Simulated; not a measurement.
# NH− (quartet): correlated methods under varied settings at distance N1–H2 = 1.737 Å

What do other methods and options give for NH− (quartet) at this geometry, and how long do they take?

Program: an electronic-structure code, Gaussian basis. Level of theory: the settings change from run to run. These are calculated values, not measurements.

13 further runs of the same task are left out: 12 that didn't finish, 1 set aside as unsound or not needed. Runs told in other sessions of the task aren't counted.

## 1. The system

The geometry derives from a PBE0/def2-TZVPD stationary point (not a proven minimum). One bond is set to the value named and the two fragments are kept rigid.

2 atoms, charge -1, spin multiplicity 4.

Atoms are counted from 1 here; the program's logs count them from 0.

No contacts short enough for the rule that draws bonds.

## 2. CASSCF(7,6)/def2-SVP

The input, in.yaml:

```yaml
crystal:
  periodic: [false, false, false]
  atoms:
    - {symbol: N, position_ang: [0.000000, 0.000000, 0.000000]}
    - {symbol: H, position_ang: [0.000000, 0.000000, 1.737000]}
basis:
  gaussian: {orbitals: def2-SVP}
total_charge: -1
magnetization: {spin_polarized: false, initial_magnetization: 3}
correlation: {active_space: {window: {electrons: 7, orbitals: 6}}}
scf: {lower_state_search: off}
output: {forces: true}
```

Started as:

```console
$ dft run in.yaml --threads 1 --pin off --events-out ev --progress --plain --max-ram 2393MiB
```

Log:

```text
Functional definition: HF
  name "HF"
  cite "Fock, Z. Phys. 61, 126 (1930) doi:10.1007/BF01340294"
  parent pbe
  exchange = exact_x
  correlation = 0
these checks for a lower state are left out or cut short: stability, starts, cluster_reference, orbital_swaps, neighbouring_geometries, increment
191 factors; integrals over basis functions are off by at most 1.9e-3 eV
mean field evaluation 1: about -1487.5394 eV, gradient 2.3e1 eV
mean field evaluation 2: about -1487.5450 eV, gradient 2.3e1 eV
mean field evaluation 4: about -1490.2575 eV, gradient 2.1e0 eV
mean field evaluation 8: about -1490.3436 eV, gradient 2.2e-1 eV
mean field -1490.34440755 eV, -54.7691467856 hartree, gradient 8.0e-6 eV, S^2 3.750000; 0 other end points of the search recorded, 0 dependent functions left out
reference -1490.34440755 eV, -54.7691467856 hartree; 6, 3 occupied and 13, 16 virtual orbitals, 191 factors
state -1490.79996160 eV, -54.7858880885 hartree
the calculation of the forces begins
Total energy: -1490.79996160 eV, -54.7858880885 hartree
Atom 0 at     0.000000     0.000000     0.000000 Å, force    -0.000000    -0.000000    -0.859214 eV/Å
Atom 1 at     0.000000     0.000000     1.737000 Å, force     0.000000     0.000000     0.859214 eV/Å
Dipole moment:    -0.000000     0.000000    -0.858477 e Å
Checks for a lower state left out: stability, starts, cluster_reference, orbital_swaps, neighbouring_geometries, increment
```

Wall time 0.12 s (1 thread of AMD EPYC 7B13, shared host).

From the report: 90 determinants; active occupations 2.00, 1.99, 1.00, 1.00, 1.00, 0.01.

## 3. CASCI(3,9)/6-31G*

The input, in.yaml:

```yaml
crystal:
  periodic: [false, false, false]
  atoms:
    - {symbol: N, position_ang: [0.000000, 0.000000, 0.000000]}
    - {symbol: H, position_ang: [0.000000, 0.000000, 1.737000]}
basis:
  gaussian: {orbitals: "6-31G*"}
total_charge: -1
magnetization: {spin_polarized: false, initial_magnetization: 3}
correlation: {active_space: {window: {electrons: 3, orbitals: 9}, fixed_orbitals: true}}
```

The command is unchanged.

Log:

```text
Functional definition: HF
  name "HF"
  cite "Fock, Z. Phys. 61, 126 (1930) doi:10.1007/BF01340294"
  parent pbe
  exchange = exact_x
  correlation = 0
167 factors; integrals over basis functions are off by at most 6.9e-4 eV
mean field evaluation 1: about -1488.6597 eV, gradient 2.3e1 eV
mean field evaluation 2: about -1488.6624 eV, gradient 2.3e1 eV
mean field evaluation 4: about -1491.2549 eV, gradient 2.5e0 eV
mean field evaluation 8: about -1491.3075 eV, gradient 1.6e-1 eV
mean field evaluation 16: about -1489.3164 eV, gradient 2.1e-6 eV
mean field -1491.30820365 eV, -54.8045656393 hartree, gradient 4.1e-6 eV, S^2 3.750000; 3 other end points of the search recorded, 0 dependent functions left out
reference -1491.30820365 eV, -54.8045656393 hartree; 6, 3 occupied and 11, 14 virtual orbitals, 167 factors
state -1491.57892982 eV, -54.8145146423 hartree
WARN: the results are in doubt because the space or a class takes a part of the degenerate orbitals at 63.7599 eV
Total energy: -1491.57892982 eV, -54.8145146423 hartree
In doubt: the space or a class takes a part of the degenerate orbitals at 63.7599 eV
```

It took 0.09 s on 1 thread of AMD EPYC 7B13, shared host.

From the report: 20 determinants; active occupations 1.00, 1.00, 1.00, 0.00, 0.00, 0.00, 0.00, 0.00, 0.00. Mind the lines of doubt at the end of the log.

## 4. MP2 on ROHF/6-31++G**

The input, in.yaml:

```yaml
crystal:
  periodic: [false, false, false]
  atoms:
    - {symbol: N, position_ang: [0.000000, 0.000000, 0.000000]}
    - {symbol: H, position_ang: [0.000000, 0.000000, 1.737000]}
basis:
  gaussian: {orbitals: "6-31++G**"}
total_charge: -1
magnetization: {spin_polarized: false, initial_magnetization: 3}
correlation: {method: mp2, electrons: valence}
```

The command is unchanged.

Log, shortened:

```text
Functional definition: HF
  name "HF"
  cite "Fock, Z. Phys. 61, 126 (1930) doi:10.1007/BF01340294"
  parent pbe
[...]
228 factors; integrals over basis functions are off by at most 1.7e-3 eV
[...]
mean field -1492.50498019 eV, -54.8485463659 hartree, gradient 1.9e-6 eV, S^2 3.750000; 5 other end points of the search recorded, 0 dependent functions left out
[...]
1 core orbitals not correlated: weight in the atoms' cores, before any rotation towards them, 1.000 or more for the frozen orbitals, at most 0.000 for the correlated occupied ones
reference -1492.50498019 eV, -54.8485463659 hartree; 5, 2 occupied and 19, 22 virtual orbitals, 228 factors
second order -3.08638895 eV of doubles, -0.16420554 eV of singles
Total energy: -1495.75557468 eV, -54.9680035099 hartree
```

It took 0.21 s on 1 thread of AMD EPYC 7B13, shared host.

## 5. CISD/6-31++G**

in.yaml: that of step 4 with these lines changed.

```diff
@@ -9,2 +9,3 @@
 magnetization: {spin_polarized: false, initial_magnetization: 3}
-correlation: {method: mp2, electrons: valence}
+correlation: {active_space: {ras: {orbitals: [2, 3, 19], electrons: 7, max_holes: 2, max_particles: 2}, fixed_orbitals: true}}
+scf: {lower_state_search: off}
```

Same command.

Log:

```text
Functional definition: HF
  name "HF"
  cite "Fock, Z. Phys. 61, 126 (1930) doi:10.1007/BF01340294"
  parent pbe
  exchange = exact_x
  correlation = 0
these checks for a lower state are left out or cut short: stability, starts, cluster_reference, orbital_swaps, neighbouring_geometries, increment
228 factors; integrals over basis functions are off by at most 1.7e-3 eV
mean field evaluation 1: about -1481.8614 eV, gradient 4.1e1 eV
mean field evaluation 2: about -1481.8632 eV, gradient 4.1e1 eV
mean field evaluation 4: about -1492.0741 eV, gradient 7.5e0 eV
mean field evaluation 8: about -1492.4909 eV, gradient 5.7e-1 eV
mean field evaluation 16: about -1492.5050 eV, gradient 1.9e-6 eV
mean field -1492.50498019 eV, -54.8485463659 hartree, gradient 1.9e-6 eV, S^2 3.750000; 0 other end points of the search recorded, 0 dependent functions left out
reference -1492.50498019 eV, -54.8485463659 hartree; 6, 3 occupied and 19, 22 virtual orbitals, 228 factors
state -1496.36490411 eV, -54.9903959536 hartree
Total energy: -1496.36490411 eV, -54.9903959536 hartree
Checks for a lower state left out: stability, starts, cluster_reference, orbital_swaps, neighbouring_geometries, increment
```

It took 0.84 s on 1 thread of AMD EPYC 7B13, shared host.

From the report: 5,540 determinants.

## 6. CISD/pcseg-2

The input, in.yaml:

```yaml
crystal:
  periodic: [false, false, false]
  atoms:
    - {symbol: N, position_ang: [0.000000, 0.000000, 0.000000]}
    - {symbol: H, position_ang: [0.000000, 0.000000, 1.737000]}
basis:
  gaussian: {orbitals: pcseg-2}
total_charge: -1
magnetization: {spin_polarized: false, initial_magnetization: 3}
hamiltonian: {pseudopotentials: {relativity: none}}
correlation: {active_space: {ras: {orbitals: [3, 3, 38], electrons: 9, max_holes: 2, max_particles: 2}, fixed_orbitals: true}}
accuracy: high
output: {forces: true}
```

Launched as before.

Log, shortened:

```text
Functional definition: HF
  name "HF"
  cite "Fock, Z. Phys. 61, 126 (1930) doi:10.1007/BF01340294"
  parent pbe
[...]
576 factors; integrals over basis functions are off by at most 3.5e-9 eV
[...]
mean field -1492.67859312 eV, -54.8549265233 hartree, gradient 2.8e-8 eV, S^2 3.750000; 5 other end points of the search recorded, 0 dependent functions left out
reference -1492.67859312 eV, -54.8549265233 hartree; 6, 3 occupied and 38, 41 virtual orbitals, 576 factors
state -1497.36058813 eV, -55.0269866664 hartree
[...]
Total energy: -1497.36058813 eV, -55.0269866664 hartree
Atom 0 at     0.000000     0.000000     0.000000 Å, force    -0.000000     0.000000     0.159389 eV/Å
Atom 1 at     0.000000     0.000000     1.737000 Å, force     0.000000    -0.000000    -0.159389 eV/Å
Dipole moment:     0.000000     0.000000    -0.845098 e Å
```

It took 7.5 s on 1 thread of AMD EPYC 7B13, shared host.

From the report: 45,660 determinants.

## 7. All runs side by side

Where basis and cores are those of an earlier FCI/6-31++G** run (-1496.6390 eV), and the records show the same count of frozen orbitals and kind of state, the miss against it is given; a blank cell means that this couldn't be shown. † marks a result that the program doubts.

| level | correlated | functions | energy (eV) | from FCI (meV) | time |
| --- | --- | --- | --- | --- | --- |
| CASSCF(7,6)/def2-SVP |  | 19 | -1490.8000 |  | 0.12 s |
| CASCI(3,9)/6-31G* † |  | 17 | -1491.5789 |  | 0.09 s |
| MP2 on ROHF/6-31++G** | valence | 25 | -1495.7556 | 883.4 | 0.21 s |
| CISD/6-31++G** | outside noble gas | 25 | -1496.3649 | 274.1 | 0.84 s |
| CISD/pcseg-2 | all | 44 | -1497.3606 |  | 7.5 s |

## 8. Outcome

| quantity | value |
| --- | --- |
| runs | 5 |
| quickest | CASCI(3,9)/6-31G* †, 0.09 s |
| slowest | CISD/pcseg-2, 7.5 s |

What this shows: Total energies in different bases, with other cores or another treatment of relativity can't be set against each other. CISD/pcseg-2 took 83 times as long as CASCI(3,9)/6-31G* †; the jobs differ in more than the method. Among the correlated runs with a miss given, it spans +274 to +883 meV.
